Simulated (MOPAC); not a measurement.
**H2S (hydrogen sulfide) at RM1**

Aim: the vertical ionisation energy of H2S (hydrogen sulfide) at RM1, from 2 runs. 

Program for the calculation: MOPAC 23.2.5.

3 further runs of the same task are left out: 3 set aside as unsound or not needed.

**Measured values to compare with.**

From NIST CCCBDB, for the gas: vertical ionisation energy 10.5 eV.

The results are compared with them further down.

## (1) The structure to begin with

H2S: 3 atoms, total charge 0, spin state singlet. SMILES: `S`. Geometry: optimised at RM1.

Bond lengths: S1–H2 1.328 Å, S1–H3 1.328 Å. Angles: H2–S1–H3 91.3°.

## (2) Vibrational wavenumbers at RM1

Contents of mol.mop:

```
rm1 thermo(298,398,100) force threads=1 aux(precision=6)
H2S frequencies

S      0.505831 1    -0.270038 1     0.257795 1
H      0.099494 1     0.991104 1     0.169824 1
H     -0.578315 1    -0.694727 1    -0.380580 1
```

Started as:

```
mopac mol.mop
```

mol.out (excerpt; [...] marks lines left out):

```text
MOPAC v23.2.5
RM1 CALCULATION RESULTS
[...]
           Empirical Formula: H2 S  =     3 atoms
      MOLECULAR POINT GROUP   :   C2v
[...]
 DIPOLE           X         Y         Z       TOTAL
 POINT-CHG.     0.060     0.061     0.000     0.085
 HYBRID         0.937     0.958    -0.000     1.340
 SUM            0.997     1.019    -0.000     1.425
          GRADIENT NORM =   0.02358
[...]
          ZERO POINT ENERGY       8.193 KCAL/MOL
[...]
 FREQUENCY          1017.64         S 1 -- H 3         +50.0% ( 51.8%)      0.9%
[...]
 FREQUENCY          2339.95         S 1 -- H 3         +50.0% ( 71.2%)     97.0%
[...]
 FREQUENCY          2373.72         S 1 -- H 2         +50.0% ( 70.3%)     97.8%
[...]
   TEMP. (K)   PARTITION FUNCTION   H.O.F.    ENTHALPY  HEAT CAPACITY ENTROPY
                                   KCAL/MOL   CAL/MOLE    CAL/K/MOL  CAL/K/MOL
 298.00  VIB.     0.1007D+01                    21.6932     0.3636     0.0875
         ROT.     0.1222D+03                   888.2803     2.9808    12.5307
         INT.     0.1231D+03                   909.9735     3.3445    12.6182
         TRA.     0.1923D+27                  1480.4672     4.9680    36.5067
         TOT.                        2.093    2390.4407     8.3125    49.1249
 298.00  VIB.     0.1007D+01                    21.6932     0.3636     0.0875
         ROT.     0.1222D+03                   888.2803     2.9808    12.5307
[...]
           FORCE CONSTANT IN CARTESIAN COORDINATES (Millidynes/A)
    ATOM   CHEMICAL       X               Y               Z
   NUMBER   SYMBOL  FORCE CONSTANT  FORCE CONSTANT  FORCE CONSTANT
      1       S        3.542480        3.552964        0.004794
      2       H        3.195714        0.297251        0.001876
      3       H        0.297691        3.195273        0.001876
[...]
 * JOB ENDED NORMALLY *
[...]
```

Run time: 0.04 s. Hardware: 1 thread of AMD EPYC 9R45 (Zen 5), shared host.

## (3) The doublet cation: a single-point energy at RM1

Contents of run.mop:

```
RM1 CHARGE=1 1SCF UHF DOUBLET DISP THREADS=1 AUX(PRECISION=6)
H2S

S 0.505831 1 -0.270038 1 0.257795 1
H 0.099494 1 0.991104 1 0.169824 1
H -0.578315 1 -0.694727 1 -0.380580 1
```

Started as:

```
mopac run.mop
```

run.out (excerpt; [...] marks lines left out):

```text
MOPAC v23.2.5
RM1 CALCULATION RESULTS
[...]
           Empirical Formula: H2 S  =     3 atoms
      MOLECULAR POINT GROUP   :   C2v
[...]
     SCF FIELD WAS ACHIEVED
[...]
                              SUM =        226.29779 KCAL/MOL = FINAL HEAT OF FORMATION
          TOTAL ENERGY            =       -206.89238 EV
          ELECTRONIC ENERGY       =       -319.33400 EV
          CORE-CORE REPULSION     =        112.44161 EV
          COSMO AREA              =         61.01 SQUARE ANGSTROMS
          COSMO VOLUME            =         44.34 CUBIC ANGSTROMS
          IONIZATION POTENTIAL    =         18.145117 EV
          ALPHA SOMO LUMO (EV)    =        -18.353 -6.812
          BETA  SOMO LUMO (EV)    =        -18.145 -9.633
          NO. OF ALPHA ELECTRONS  =          4
          NO. OF BETA  ELECTRONS  =          3
          MOLECULAR WEIGHT        =         34.0758         POINT GROUP:  C2v
[...]
                             CARTESIAN COORDINATES
   1    S        0.505831000    -0.270038000     0.257795000
   2    H        0.099494000     0.991104000     0.169824000
   3    H       -0.578315000    -0.694727000    -0.380580000
           Empirical Formula: H2 S  =     3 atoms
      MOLECULAR POINT GROUP   :   C2v
[...]
              NET ATOMIC CHARGES AND DIPOLE CONTRIBUTIONS
  ATOM NO.   TYPE          CHARGE      No. of ELECS.   s-Pop       p-Pop
    1          S           1.093343        4.9067     1.90296     3.00369
    2          H          -0.046664        1.0467     1.04666
    3          H          -0.046679        1.0467     1.04668
 DIPOLE           X         Y         Z       TOTAL
 POINT-CHG.     0.546    -0.306     0.266     0.680
 HYBRID        -1.218     0.684    -0.594     1.518
 SUM           -0.672     0.377    -0.328     0.838
[...]
                    (S**2)  =    0.765769
[...]
 * JOB ENDED NORMALLY *
[...]
```

Wall time 0.04 s (1 thread of AMD EPYC 9R45 (Zen 5), shared host).

## (4) What came out

At RM1:

```
                                          quantity           value
                     run 2, RM1: heat of formation    2.1 kcal/mol
            run 2, RM1: lowest harmonic wavenumber       1018 cm⁻¹
           run 2, RM1: highest harmonic wavenumber       2374 cm⁻¹
                     run 2, RM1: zero-point energy     34.3 kJ/mol
                      doublet cation: total energy     -7.60315 Eh
        doublet cation: HOMO energy (over α and β)       -18.14 eV
        doublet cation: LUMO energy (over α and β)        -9.63 eV
                 doublet cation: heat of formation  226.3 kcal/mol
                              doublet cation: ⟨S²⟩           0.766
vertical ionisation energy (to the doublet cation)        9.722 eV
```

In words: Removing an electron at fixed nuclei costs 9.72 eV (938 kJ/mol). The measured vertical value is 10.50 eV (NIST CCCBDB): this level is 0.78 eV (7 %) too low. All 3 modes (run 2, RM1) are real, so the shape is a minimum at this level.
